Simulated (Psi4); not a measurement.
# SF2 (sulfur difluoride), step by step

Wanted: a structure relaxation (SVWN-RPA/6-31G**), then the harmonic vibrations, then the vertical excitations (TD-SVWN-RPA/6-31G**) of SF2 (sulfur difluoride). 

The results are computed with Psi4 1.11.

**Experimental background.**

From NIST CCCBDB, for the gas: dipole moment 1.05 D.

The runs below are set against these values where they give the same quantity.

**1. The system as given**

SF2 has 3 atoms, charge 0, and is taken as a singlet. As SMILES, `FSF`. The shape is that of a GFN2-xTB optimisation. The run starts from this shape.

Bond lengths: F1–S2 1.632 Å, S2–F3 1.632 Å. Angles: F1–S2–F3 97.2°.

**2. A geometry optimisation at SVWN-RPA/6-31G(d,p) (density fitting, Cartesian functions) (run 1)**

Input file input.in:

```
memory 1.6 GB

molecule {
  0 1
  F      0.454740     1.131520     0.375070
  S     -0.626960     0.131720    -0.328340
  F      0.172220    -1.263230    -0.046730
  symmetry c1
}

set {
  reference rks
  geom_maxiter 60
}

e_tot, wfn = optimize("svwn/6-31G**", return_wfn=True)
```

Run with:

```
$ psi4 -i input.in -o input.out -n 1
```

input.out:

```text
[...]
  Running in c1 symmetry.
[...]
  Nuclear repulsion =  110.880898127985262
[...]
  Multiplicity = 1
[...]
  Nalpha       = 17
  Nbeta        = 17
[...]
    Number of basis functions: 49
[...]
   @DF-RKS iter   1:  -595.81168981688677   -1.47594e-01   6.82231e-03 DIIS/ADIIS
[...]
   @DF-RKS iter   7:  -595.84864100884613   -1.13687e-13   1.31024e-09 DIIS
[...]
  @DF-RKS Final Energy:  -595.84864100884613
   => Energetics <=
    Nuclear Repulsion Energy =            111.8657528734727862
    One-Electron Energy =               -1050.4049097625288596
    Two-Electron Energy =                 387.2940978196659785
    DFT Exchange-Correlation Energy =     -44.6035819394559141
    Empirical Dispersion Energy =           0.0000000000000000
    VV10 Nonlocal Energy =                  0.0000000000000000
    Total Energy =                       -595.8486410088461298
[...]
 Multipole Moments:
 ------------------------------------------------------------------------------------
     Multipole            Electronic (a.u.)      Nuclear  (a.u.)        Total (a.u.)
 ------------------------------------------------------------------------------------
 L = 1.  Multiply by 2.5417464519 to convert [e a0] to [Debye]
 Dipole X            :          0.4994573           -0.8902011           -0.3907438
 Dipole Y            :         -0.0934617            0.1665764            0.0731146
 Dipole Z            :         -0.0000000           -0.0000000           -0.0000000
 Magnitude           :                                                    0.3975254
[...]
  -Total Gradient:
     Atom            X                  Y                   Z
    ------   -----------------  -----------------  -----------------
       1        0.000062873415     0.000019007742     0.000000000000
       2        0.000034547644    -0.000007213970     0.000000000000
       3        0.000051264381    -0.000039609690     0.000000000000
[...]
    Final optimized geometry and variables:
    Molecular point group: c1
    Full point group: Cs
    Geometry (in Angstrom), charge = 0, multiplicity = 1:
    F            0.691679867597     1.129288270288     0.000000000000
    S           -0.551569143127     0.103210813810    -0.000000000000
    F            0.236545928572    -1.302979893570     0.000000000000
    Psi4 run time: 0:00:05.63
[...]
```

On the terminal:

```text
Optimizer: Optimization complete!
```

Wall time 7.2 s (1 thread of Intel Xeon Platinum 8259CL at 2.50GHz (Skylake/Cascade Lake), shared host); peak memory 0.25 GiB.

Steps, from the record of the run:

| step | energy from the first frame kept (eV) | largest force (eV/Å) |
| --- | --- | --- |
| 0 | 0.0000 | 1.1207 |
| 1 | -0.0204 | 0.2988 |
| 2 | -0.0220 | 0.0090 |
| 3 | -0.0220 | 0.0034 |

After the run. Bond lengths: F1–S2 1.612 Å, S2–F3 1.612 Å. Angles: F1–S2–F3 100.3°.

**3. The harmonic vibrations at SVWN-RPA/6-31G(d,p) (density fitting, Cartesian functions) (run 2)**

Input file input.in:

```
memory 1.6 GB

molecule molecule1 {
  F      0.437730     1.148342     0.367640
  S     -0.604954     0.127146    -0.316810
  F      0.152196    -1.272355    -0.058704
  units angstrom
}

set {
  basis                      6-31G**
  t                          400.0
  rotational_symmetry_number 2
}

result, w = freq('svwn', return_wfn=True)
```

Run with:

```
$ psi4 -n 1 input.in input.out
```

input.out:

```text
[...]
  Running in cs symmetry.
[...]
  Nuclear repulsion =  111.865754985683566
[...]
  Multiplicity = 1
[...]
  Nalpha       = 17
  Nbeta        = 17
[...]
    Number of basis functions: 49
[...]
   @DF-RKS iter   1:  -595.81392203389646   -1.05985e-01   8.57186e-03 ADIIS/DIIS
[...]
  -Total Gradient:
     Atom            X                  Y                   Z
    ------   -----------------  -----------------  -----------------
       1        0.000062853086     0.000018936146     0.000000000000
       2        0.000034530383    -0.000007170821     0.000000000000
       3        0.000051297060    -0.000039580624     0.000000000000
[...]
   @DF-RKS iter  10:  -595.84864100780112   -5.68434e-12   3.91384e-09 DIIS
[...]
  @DF-RKS Final Energy:  -595.84864100780112
   => Energetics <=
    Nuclear Repulsion Energy =            111.8657549856835658
    One-Electron Energy =               -1050.4049142367307468
    Two-Electron Energy =                 387.2941001630783262
    DFT Exchange-Correlation Energy =     -44.6035819198321732
    Empirical Dispersion Energy =           0.0000000000000000
    VV10 Nonlocal Energy =                  0.0000000000000000
    Total Energy =                       -595.8486410078011204
[...]
 Multipole Moments:
 ------------------------------------------------------------------------------------
     Multipole            Electronic (a.u.)      Nuclear  (a.u.)        Total (a.u.)
 ------------------------------------------------------------------------------------
 L = 1.  Multiply by 2.5417464519 to convert [e a0] to [Debye]
 Dipole X            :          0.4994572           -0.8902014           -0.3907442
 Dipole Y            :         -0.0934616            0.1665764            0.0731148
 Dipole Z            :          0.0000000            0.0000000            0.0000000
 Magnitude           :                                                    0.3975259
[...]
  ==> Harmonic Vibrational Analysis <==
[...]
  Freq [cm^-1]                 285.0595            828.5019            832.3846
[...]
  IR activ [km/mol]             6.2101             108.9985            48.2357
[...]
  Total E_0, Enthalpy at 0 [K]                                                         -595.84420782 [Eh]
[...]
  Total H, Enthalpy at  400.00 [K]                                                     -595.83801258 [Eh]
[...]
  Total G, Gibbs energy at  400.00 [K]                                                 -595.87964904 [Eh]
[...]
```

The script printed:

```text
Warning: used thermodynamics relations inappropriate for low-frequency modes: ['285.0595']
```

Run time: 11 s. Hardware: 1 thread of Intel Xeon Platinum 8259CL at 2.50GHz (Skylake/Cascade Lake), shared host; peak memory 0.26 GiB.

**4. The excited states at TD-SVWN-RPA/6-31G(d,p) (density fitting, Cartesian functions, save jk yes) (run 3)**

Input file calc.py:

```python
import psi4

psi4.set_memory('1600 MB')
psi4.set_num_threads(1)
psi4.core.set_output_file('f2s.out', False)

geom = psi4.geometry("""
0 1
F      0.437730     1.148342     0.367640
S     -0.604954     0.127146    -0.316810
F      0.152196    -1.272355    -0.058704
units angstrom
""")

options = {'basis': '6-31G**', 'save_jk': True}
psi4.set_options(options)

from psi4.driver.procrouting.response.scf_response import tdscf_excitations
result, w = psi4.energy("svwn", molecule=geom, return_wfn=True)
states = tdscf_excitations(w, states=4, tda=False)
for k, s in enumerate(states, 1):
    print(f"root {k}: {s['EXCITATION ENERGY'] * 27.211386:.4f} eV  f = {s['OSCILLATOR STRENGTH (LEN)']:.4f}  {s['SYMMETRY']}")
print(f'svwn energy: {result:.10f} Eh')
```

Run with:

```
$ python calc.py
```

f2s.out:

```text
[...]
  Running in cs symmetry.
[...]
  Nuclear repulsion =  111.865754985683566
[...]
  Multiplicity = 1
[...]
  Nalpha       = 17
  Nbeta        = 17
[...]
    Number of basis functions: 49
[...]
   @DF-RKS iter   1:  -595.81392203389646   -1.05985e-01   8.57186e-03 DIIS/ADIIS
[...]
   @DF-RKS iter   7:  -595.84864100721097   -4.46258e-08   9.84366e-07 DIIS
[...]
    Orbital Energies [Eh]
    ---------------------
    Doubly Occupied:
       1Ap   -87.876204     2Ap   -24.159311     3Ap   -24.159296
       4Ap    -7.775288     5Ap    -5.838221     6Ap    -5.833264
       1App   -5.814727     7Ap    -1.158016     8Ap    -1.118757
       9Ap    -0.682812    10Ap    -0.522586    11Ap    -0.473199
       2App   -0.445885     3App   -0.394799    12Ap    -0.393747
      13Ap    -0.388437     4App   -0.219909
[...]
  @DF-RKS Final Energy:  -595.84864100721097
   => Energetics <=
    Nuclear Repulsion Energy =            111.8657549856835658
    One-Electron Energy =               -1050.4047254854954190
    Two-Electron Energy =                 387.2938863604721291
    DFT Exchange-Correlation Energy =     -44.6035568678712053
    Empirical Dispersion Energy =           0.0000000000000000
    VV10 Nonlocal Energy =                  0.0000000000000000
    Total Energy =                       -595.8486410072109720
[...]
 Multipole Moments:
 ------------------------------------------------------------------------------------
     Multipole            Electronic (a.u.)      Nuclear  (a.u.)        Total (a.u.)
 ------------------------------------------------------------------------------------
 L = 1.  Multiply by 2.5417464519 to convert [e a0] to [Debye]
 Dipole X            :          0.4994656           -0.8902014           -0.3907358
 Dipole Y            :         -0.0934470            0.1665764            0.0731293
 Dipole Z            :          0.0000000            0.0000000            0.0000000
 Magnitude           :                                                    0.3975203
[...]
**********                               WARNING                                **********
**********       The names of excited state variables changed between 1.5       **********
[...]
                                    Excitation Energy         Total Energy        Oscillator Strength             Rotatory Strength
[...]
Excited State    1 (1 App):   0.12039 au   378.47 nm f = 0.0000
[...]
Excited State    2 (1 App):   0.16226 au   280.81 nm f = 0.0046
[...]
Excited State    3 (1 Ap):   0.29136 au   156.38 nm f = 0.0075
[...]
Excited State    4 (1 Ap):   0.30989 au   147.03 nm f = 0.0258
[...]
```

Standard output:

```text
root 1: 3.2760 eV  f = 0.0000  App
root 2: 4.4152 eV  f = 0.0046  App
root 3: 7.9282 eV  f = 0.0075  Ap
root 4: 8.4326 eV  f = 0.0258  Ap
svwn energy: -595.8486410072 Eh
```

Run time: 5.7 s. Hardware: 1 thread of Intel Xeon Platinum 8259CL at 2.50GHz (Skylake/Cascade Lake), shared host; peak memory 0.22 GiB.

The roots found:

| excited state | energy (eV) | strength | label |
| --- | --- | --- | --- |
| 1 | 3.276 | 0.0000 | App 1 |
| 2 | 4.415 | 0.0046 | App 1 |
| 3 | 7.928 | 0.0075 | Ap 1 |
| 4 | 8.433 | 0.0258 | Ap 1 |

**5. What came out**

```
                                                                       quantity             value
                               run 1, SVWN-RPA/6-31G**: total energy at the end     -595.84864 Eh
                                         run 1, SVWN-RPA/6-31G**: dipole moment            1.01 D
                                           run 1, SVWN-RPA/6-31G**: HOMO energy          -5.98 eV
                                           run 1, SVWN-RPA/6-31G**: LUMO energy          -3.12 eV
                                         run 1, SVWN-RPA/6-31G**: HOMO–LUMO gap           2.86 eV
                            run 2, SVWN-RPA/6-31G**: lowest harmonic wavenumber          285 cm⁻¹
                           run 2, SVWN-RPA/6-31G**: highest harmonic wavenumber          832 cm⁻¹
                                     run 2, SVWN-RPA/6-31G**: zero-point energy       11.6 kJ/mol
run 2, SVWN-RPA/6-31G**: ideal-gas entropy at 400 K (symmetry number 2 as used)  65.3 cal/(mol K)
                  run 3, TD-SVWN-RPA/6-31G**: ground-state or mean-field energy     -595.84864 Eh
         run 3, TD-SVWN-RPA/6-31G**: dipole moment (SVWN-RPA Kohn–Sham density)            1.01 D
          run 3, TD-SVWN-RPA/6-31G**: HOMO energy (SVWN-RPA Kohn–Sham orbitals)          -5.98 eV
          run 3, TD-SVWN-RPA/6-31G**: LUMO energy (SVWN-RPA Kohn–Sham orbitals)          -3.12 eV
        run 3, TD-SVWN-RPA/6-31G**: HOMO–LUMO gap (SVWN-RPA Kohn–Sham orbitals)           2.86 eV
                           run 3, TD-SVWN-RPA/6-31G**: lowest excitation energy           3.28 eV
```

What this shows: The optimisation (run 1, SVWN-RPA/6-31G**) took 4 steps and changed the energy by -0.022 eV. All 3 modes (run 2, SVWN-RPA/6-31G**) are real, so the shape is a minimum at this level. At SVWN-RPA/6-31G**: The measured dipole moment is 1.05 D (NIST CCCBDB); the computed value is 0.04 D (4 %) too low. The brightest of the 4 transitions from the ground state lies at 8.43 eV (147 nm, f = 0.026); the lowest, at 3.28 eV, has f = 0.000. Roots above 6.0 eV lie over the negative of the HOMO energy, where those of Rydberg kind are poorly described; valence roots are less touched.
